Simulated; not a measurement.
# C₂H₂Cl₂F₂: single points with varied inputs, part 2 of 2

Gaussian basis; the settings change from run to run. Earlier steps stand in the parts before.

## Step 6: PBE-QIDH/aug-cc-pVTZ

Set apart from the defaults: atoms shaken by 0.03 Å.

File in.yaml:

```yaml
crystal:
  periodic: [false, false, false]
  atoms:
    - {symbol: F, position_ang: [0.427168, -1.137239, 1.290958]}
    - {symbol: C, position_ang: [0.693305, -0.327334, 0.309025]}
    - {symbol: F, position_ang: [1.286209, -1.035567, -0.660170]}
    - {symbol: C, position_ang: [-0.658749, 0.175934, -0.324881]}
    - {symbol: Cl, position_ang: [-0.359771, 1.240766, -1.675303]}
    - {symbol: Cl, position_ang: [-1.444589, 1.124746, 1.020732]}
    - {symbol: H, position_ang: [1.321943, 0.493321, 0.602809]}
    - {symbol: H, position_ang: [-1.330750, -0.619390, -0.651905]}
basis:
  gaussian: {orbitals: aug-cc-pVTZ}
hamiltonian: {xc: {name: PBE-QIDH}}
output: {forces: true}
```

Launch:

```
$ dft run in.yaml --threads 4 --pin off --events-out ev --progress --plain --max-ram 10444MiB
```

The program printed, shortened:

```text
Functional definition: PBE-QIDH
  name "PBE-QIDH"
  cite "Brémond, Sancho-García, Pérez-Jiménez & Adamo, J. Chem. Phys. 141, 031101 (2014) doi:10.1063/1.4890314"
  cite "Perdew, Burke & Ernzerhof, Phys. Rev. Lett. 77, 3865 (1996) doi:10.1103/PhysRevLett.77.3865"
[...]
1951 factors; integrals over basis functions are off by at most 8.8e-4 eV
[...]
mean field -32556.00688349 eV, -1196.4111857143 hartree, gradient 3.9e-6 eV, S^2 0.000000; 0 other end points of the search recorded, 0 dependent functions left out
14 core orbitals not correlated: weight in the atoms' cores, before any rotation towards them, 1.000 or more for the frozen orbitals, at most 0.000 for the correlated occupied ones
reference -32556.00690178 eV, -1196.4111863864 hartree; 19, 19 occupied and 297, 297 virtual orbitals, 1951 factors
second order -37.56279969 eV of doubles, -0.00000000 eV of singles
[...]
Total energy: -32568.52783501 eV, -1196.8713221956 hartree
Atom 0 at     0.427168    -1.137239     1.290958 Å, force    -0.147473    -0.791294     1.294657 eV/Å
Atom 1 at     0.693305    -0.327334     0.309025 Å, force    -1.730359     0.585736    -2.438189 eV/Å
Atom 2 at     1.286209    -1.035567    -0.660170 Å, force     0.614057    -0.277720    -0.190301 eV/Å
Atom 3 at    -0.658749     0.175934    -0.324881 Å, force     0.450517     0.813335     1.589074 eV/Å
Atom 4 at    -0.359771     1.240766    -1.675303 Å, force     0.125641    -0.116785    -0.059251 eV/Å
Atom 5 at    -1.444589     1.124746     1.020732 Å, force     0.138680    -0.626290    -0.779898 eV/Å
Atom 6 at     1.321943     0.493321     0.602809 Å, force     0.217373     0.308746     0.236412 eV/Å
Atom 7 at    -1.330750    -0.619390    -0.651905 Å, force     0.331565     0.104272     0.347496 eV/Å
Dipole moment:     0.015177     0.010245    -0.021603 e Å
```

It took 35 s on 4 threads of Arm Neoverse V1, shared host; peak memory 1.5 GiB.

Largest force 3.047 eV/Å, dipole 0.14 D.

## Step 7: SVWN5/def2-mTZVP

This run has charge +1, multiplicity 2, restricted open-shell orbitals, finite nuclei, high accuracy.

File in.yaml:

```yaml
crystal:
  periodic: [false, false, false]
  atoms:
    - {symbol: F, position_ang: [0.408233, -1.137637, 1.314555]}
    - {symbol: C, position_ang: [0.672884, -0.311415, 0.282298]}
    - {symbol: F, position_ang: [1.286894, -1.039984, -0.671847]}
    - {symbol: C, position_ang: [-0.639680, 0.230668, -0.271590]}
    - {symbol: Cl, position_ang: [-0.309882, 1.248264, -1.670125]}
    - {symbol: Cl, position_ang: [-1.486870, 1.117763, 0.991552]}
    - {symbol: H, position_ang: [1.340913, 0.487393, 0.617063]}
    - {symbol: H, position_ang: [-1.272502, -0.595061, -0.591906]}
basis:
  gaussian: {orbitals: def2-mTZVP, nuclear_model: gaussian}
total_charge: 1
magnetization: {spin_polarized: false, initial_magnetization: 1}
hamiltonian: {xc: {name: SVWN5}}
accuracy: high
output: {forces: true}
```

Launched as before.

The program printed, shortened:

```text
Functional definition: SVWN5
  name "SVWN5"
  cite "Dirac, Proc. Camb. Phil. Soc. 26, 376 (1930) doi:10.1017/S0305004100016108"
  cite "Slater, Phys. Rev. 81, 385 (1951) doi:10.1103/PhysRev.81.385"
  cite "Vosko, Wilk & Nusair, Can. J. Phys. 58, 1200 (1980) doi:10.1139/p80-159"
[...]
2538 factors; integrals over basis functions are off by at most 5.1e-9 eV
[...]
mean field -32444.02538289 eV, -1192.2959414711 hartree, gradient 7.0e-9 eV, S^2 0.750000; 10 other end points of the search recorded, 0 dependent functions left out
[...]
reference -32444.02538578 eV, -1192.2959415773 hartree; 33, 32 occupied and 93, 94 virtual orbitals, 2538 factors
Total energy: -32444.02538578 eV, -1192.2959415773 hartree
Atom 0 at     0.408233    -1.137637     1.314555 Å, force    -0.126580     0.712417    -0.548502 eV/Å
Atom 1 at     0.672884    -0.311415     0.282298 Å, force     1.601001    -2.630968     0.578994 eV/Å
Atom 2 at     1.286894    -1.039984    -0.671847 Å, force    -0.516265     0.669052     0.331970 eV/Å
Atom 3 at    -0.639680     0.230668    -0.271590 Å, force    -0.881075     2.519862    -0.266056 eV/Å
Atom 4 at    -0.309882     1.248264    -1.670125 Å, force    -0.022311    -0.479700     0.041886 eV/Å
Atom 5 at    -1.486870     1.117763     0.991552 Å, force     0.033104    -0.473567    -0.083875 eV/Å
Atom 6 at     1.340913     0.487393     0.617063 Å, force     0.208266     0.474513     0.115380 eV/Å
Atom 7 at    -1.272502    -0.595061    -0.591906 Å, force    -0.296140    -0.791610    -0.169796 eV/Å
Dipole moment:    -0.230095     0.318714    -0.086105 e Å
```

Run time: 9.5 s. Hardware: 4 threads of Arm Neoverse V1, shared host; peak memory 0.47 GiB.

Largest force 3.134 eV/Å.

## Step 8: HF/STO-3G

in.yaml, as its differences from that of step 7:

```diff
@@ -12,7 +12,4 @@
 basis:
-  gaussian: {orbitals: def2-mTZVP, nuclear_model: gaussian}
-total_charge: 1
-magnetization: {spin_polarized: false, initial_magnetization: 1}
-hamiltonian: {xc: {name: SVWN5}}
-accuracy: high
+  gaussian: {orbitals: STO-3G}
+hamiltonian: {xc: {name: HF}}
 output: {forces: true}
```

Same command.

The program printed, shortened:

```text
Functional definition: HF
  name "HF"
  cite "Fock, Z. Phys. 61, 126 (1930) doi:10.1007/BF01340294"
  parent pbe
[...]
521 factors; integrals over basis functions are off by at most 3.5e-5 eV
[...]
mean field -32141.87424203 eV, -1181.1920918499 hartree, gradient 2.1e-5 eV, S^2 0.000000; 0 other end points of the search recorded, 0 dependent functions left out
[...]
reference -32141.87424203 eV, -1181.1920918499 hartree; 33, 33 occupied and 7, 7 virtual orbitals, 521 factors
Total energy: -32141.87424203 eV, -1181.1920918499 hartree
Atom 0 at     0.408233    -1.137637     1.314555 Å, force    -0.437958    -1.104158     1.589578 eV/Å
Atom 1 at     0.672884    -0.311415     0.282298 Å, force     1.074520     0.027801     0.476977 eV/Å
Atom 2 at     1.286894    -1.039984    -0.671847 Å, force     0.918887    -0.953489    -1.478316 eV/Å
Atom 3 at    -0.639680     0.230668    -0.271590 Å, force    -0.944006    -0.413206    -0.437543 eV/Å
Atom 4 at    -0.309882     1.248264    -1.670125 Å, force     0.287320     0.972765    -1.508544 eV/Å
Atom 5 at    -1.486870     1.117763     0.991552 Å, force    -0.955469     0.834899     1.301544 eV/Å
Atom 6 at     1.340913     0.487393     0.617063 Å, force     0.210750     0.850018     0.134964 eV/Å
Atom 7 at    -1.272502    -0.595061    -0.591906 Å, force    -0.154045    -0.214631    -0.078660 eV/Å
Dipole moment:     0.076621    -0.187898     0.024687 e Å
```

It took 0.25 s on 4 threads of Arm Neoverse V1, shared host.

Largest force 1.985 eV/Å, dipole 0.98 D.

## Step 9: BLYP/pcseg-2

in.yaml, as its differences from that of step 8:

```diff
@@ -12,4 +12,4 @@
 basis:
-  gaussian: {orbitals: STO-3G}
-hamiltonian: {xc: {name: HF}}
+  gaussian: {orbitals: pcseg-2}
+hamiltonian: {xc: {name: BLYP}}
 output: {forces: true}
```

Launched as before.

The program printed, shortened:

```text
Functional definition: BLYP
  name "BLYP"
  cite "Becke, Phys. Rev. A 38, 3098 (1988) doi:10.1103/PhysRevA.38.3098"
  cite "Lee, Yang & Parr, Phys. Rev. B 37, 785 (1988) doi:10.1103/PhysRevB.37.785"
[...]
1274 factors; their error is unknown
[...]
mean field -32588.60142258 eV, -1197.6090129323 hartree, gradient 5.9e-5 eV, S^2 0.000000; 0 other end points of the search recorded, 0 dependent functions left out
[...]
reference -32588.60175109 eV, -1197.6090250049 hartree; 33, 33 occupied and 183, 183 virtual orbitals, 1274 factors
Total energy: -32588.60175109 eV, -1197.6090250049 hartree
Atom 0 at     0.408233    -1.137637     1.314555 Å, force    -0.191240    -0.764326     1.008850 eV/Å
Atom 1 at     0.672884    -0.311415     0.282298 Å, force     0.022182     0.901681     0.054282 eV/Å
Atom 2 at     1.286894    -1.039984    -0.671847 Å, force     0.643804    -0.671561    -0.879343 eV/Å
Atom 3 at    -0.639680     0.230668    -0.271590 Å, force    -0.117027    -0.493285    -0.075949 eV/Å
Atom 4 at    -0.309882     1.248264    -1.670125 Å, force     0.140605     0.546618    -0.838630 eV/Å
Atom 5 at    -1.486870     1.117763     0.991552 Å, force    -0.544295     0.470659     0.709972 eV/Å
Atom 6 at     1.340913     0.487393     0.617063 Å, force     0.119745     0.122317     0.058951 eV/Å
Atom 7 at    -1.272502    -0.595061    -0.591906 Å, force    -0.073775    -0.112104    -0.038133 eV/Å
Dipole moment:    -0.026662     0.058524    -0.008902 e Å
```

Run time: 2.5 s. Hardware: 4 threads of Arm Neoverse V1, shared host; peak memory 0.27 GiB.

Largest force 1.280 eV/Å, dipole 0.31 D.

## Step 10: PBEsol/6-31G

This run has multiplicity 3, high accuracy.

in.yaml, as its differences from that of step 9:

```diff
@@ -12,4 +12,6 @@
 basis:
-  gaussian: {orbitals: pcseg-2}
-hamiltonian: {xc: {name: BLYP}}
+  gaussian: {orbitals: 6-31G}
+magnetization: {spin_polarized: true, initial_magnetization: 2}
+hamiltonian: {xc: {name: PBEsol}}
+accuracy: high
 output: {forces: true}
```

Launched as before.

The program printed, shortened:

```text
Functional definition: PBEsol
  name "PBEsol"
  cite "Perdew et al., Phys. Rev. Lett. 100, 136406 (2008) doi:10.1103/PhysRevLett.100.136406"
  cite "Perdew, Burke & Ernzerhof, Phys. Rev. Lett. 77, 3865 (1996) doi:10.1103/PhysRevLett.77.3865"
  parent pbesol
[...]
1599 factors; integrals over basis functions are off by at most 4.3e-9 eV
[...]
mean field -32495.05972842 eV, -1194.1714190768 hartree, gradient 6.6e-8 eV, S^2 2.001022; 20 other end points of the search recorded, 0 dependent functions left out
[...]
reference -32495.05973090 eV, -1194.1714191680 hartree; 34, 32 occupied and 32, 34 virtual orbitals, 1599 factors
Total energy: -32495.05973090 eV, -1194.1714191680 hartree
Atom 0 at     0.408233    -1.137637     1.314555 Å, force    -0.448015    -1.240699     2.244526 eV/Å
Atom 1 at     0.672884    -0.311415     0.282298 Å, force    -0.724245     1.020683    -0.303580 eV/Å
Atom 2 at     1.286894    -1.039984    -0.671847 Å, force     1.511673    -1.152025    -1.927997 eV/Å
Atom 3 at    -0.639680     0.230668    -0.271590 Å, force     1.515582    -3.990908     0.344766 eV/Å
Atom 4 at    -0.309882     1.248264    -1.670125 Å, force     1.509834     3.061172    -5.610119 eV/Å
Atom 5 at    -1.486870     1.117763     0.991552 Å, force    -3.304046     2.543084     5.231780 eV/Å
Atom 6 at     1.340913     0.487393     0.617063 Å, force     0.316189     0.480121     0.174588 eV/Å
Atom 7 at    -1.272502    -0.595061    -0.591906 Å, force    -0.376972    -0.721429    -0.153964 eV/Å
Dipole moment:     0.059594    -0.076895     0.034355 e Å
```

Run time: 12 s. Hardware: 4 threads of Arm Neoverse V1, shared host; peak memory 0.26 GiB.

Largest force 6.690 eV/Å, dipole 0.50 D, ⟨S²⟩ 2.001.

## Step 11: All runs side by side

| level | charge | multiplicity | geometry | functions | energy (eV) | time |
| --- | --- | --- | --- | --- | --- | --- |
| RPA/def2-TZVPD | 0 | 1 | shaken | 264 | -32552.798 | 6.5 s |
| B2GP-PLYP/aug-pcseg-2 | 0 | 1 | shaken | 330 | -32568.464 | 2.2 min |
| rPW86-PBE/pcseg-2 | 0 | 1 | scaled | 216 | -32623.703 | 8.5 s |
| r2SCAN/6-31G | 1 | 2 | shaken | 66 | -32561.796 | 2.6 s |
| PBE-QIDH/aug-cc-pVTZ | 0 | 1 | shaken | 330 | -32568.528 | 35 s |
| SVWN5/def2-mTZVP | 1 | 2 | relaxed | 126 | -32444.025 | 9.5 s |
| HF/STO-3G | 0 | 1 | relaxed | 40 | -32141.874 | 0.25 s |
| BLYP/pcseg-2 | 0 | 1 | relaxed | 216 | -32588.602 | 2.5 s |
| PBEsol/6-31G | 0 | 3 | relaxed | 66 | -32495.060 | 12 s |

## Step 12: Outcome

The summary covers parts 1 to 2.

| quantity | value |
| --- | --- |
| runs | 9 |
| quickest | HF/STO-3G, 0.25 s |
| slowest | B2GP-PLYP/aug-pcseg-2, 2.2 min |
| spread of total energies, same state and geometry | 446.7 eV |
| dipole, same state and geometry | 0.31 to 0.98 D |

In words: B2GP-PLYP/aug-pcseg-2 took 534 times as long as HF/STO-3G. The jobs differ in tasks and options as well as level. Total energies at one charge and spin differ by 447 eV between levels, so only differences within one level mean anything. At the PBE0-D4/def2-TZVP geometry and in the same state, runs without warnings or point charges leave forces up to 1.98 eV/Å (HF/STO-3G), against 10.9 eV/Å where the atoms were moved.
